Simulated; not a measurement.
Results of r²SCAN+rVV10 (PAW) for chalcopyrite CdSnP2.

Numerical settings: plane-wave cutoff 560 eV, 8×8×8 k mesh, Fermi–Dirac smearing 0.01 eV, scalar-relativistic PAW data made under PBE.

Shape and atoms are relaxed at each volume.

The direct gap at Γ against volume; x = 100 ln(V/25.225 Å³). One gap is withheld.

```csv
V (Å³/atom),x,gap (eV)
24.216,-4.08,1.011
24.721,-2.02,0.911
25.225,0.00,0.812
25.730,1.98,0.716
26.234,3.92,?
```

**Question.** Fit a straight line to the rows shown, give the volume deformation potential and predict the withheld gap.

**Answer.** Means of the 4 rows: x̄ = -1.030, ȳ = 0.8625 eV. Σ(x − x̄)(y − ȳ) = -0.9939 and Σ(x − x̄)² = 20.404, so the slope is -0.0487 eV per unit of x, and dE_g/d ln V = -4.9 eV. At x = 3.92: 0.8625 + (-0.0487) × (3.92 − (-1.030)) = 0.621 eV. The run gives 0.623 eV, 0.002 eV above the line.

Measured, for comparison: band gap 1.17 eV (temperature not stated, no zero-point or thermal correction, direct or pseudo-direct at Γ; as tabulated in Ghosh et al. (2024), arXiv:2401.16805).

Spin–orbit coupling is not included.

Note: the relaxation could not lower the start's symmetry, so the cell can be a saddle point above a distorted one; the bulk modulus comes from volumes at which shape and atoms were relaxed.
